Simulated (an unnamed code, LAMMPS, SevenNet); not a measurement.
**Ladder of methods for the transverse phonon frequency at X of fcc Pb**

Reference value: 30 cm⁻¹ (measured, temperature not stated, no zero-point or thermal correction; as tabulated in Savrasov and Savrasov (1996), arXiv:cond-mat/9604124).

**Question.** Which of these levels comes closest to the reference?
A. Lennard-Jones jacobson2022 (LAMMPS)
B. Morse jacobson2022 (LAMMPS)
C. SevenNet-0 (SevenNet)
D. r²SCAN (unnamed code)

**Answer.** C, SevenNet-0 (SevenNet)

```json
[
 {"level (code)": "Lennard-Jones jacobson2022 (LAMMPS)", "value (cm⁻¹)": "106", "cell (Å³/atom)": "29.79", "difference (%)": "+253"},
 {"level (code)": "Morse jacobson2022 (LAMMPS)", "value (cm⁻¹)": "76", "cell (Å³/atom)": "29.77", "difference (%)": "+153"},
 {"level (code)": "SevenNet-0 (SevenNet)", "value (cm⁻¹)": "27", "cell (Å³/atom)": "31.97", "difference (%)": "-10.0"},
 {"level (code)": "r²SCAN (unnamed code)", "value (cm⁻¹)": "25", "cell (Å³/atom)": "31.13", "difference (%)": "-16.7"}
]
```

The best agreement in this table is that of SevenNet-0 (-10.0 %). Farthest off: Lennard-Jones jacobson2022 (+253 %). Every level misses the reference by more than 5 %.

The measured value isn't corrected to a static lattice, so vibrations enter the comparison.  Density-functional levels without +SOC have no spin–orbit coupling. Each level is taken at its own relaxed cell. The unnamed code's density-functional and Hartree–Fock values are scalar-relativistic unless marked +SOC, with PAW data made under PBE.

Empirical potentials (Lennard-Jones jacobson2022, Morse jacobson2022) are fitted to chosen data, which need not cover the solid at hand: agreement can be built in, and what lay outside the fit can be far off. Machine-learned potentials (SevenNet-0) are trained on DFT data, which may include these solids.

Differences are worked out from the printed values.
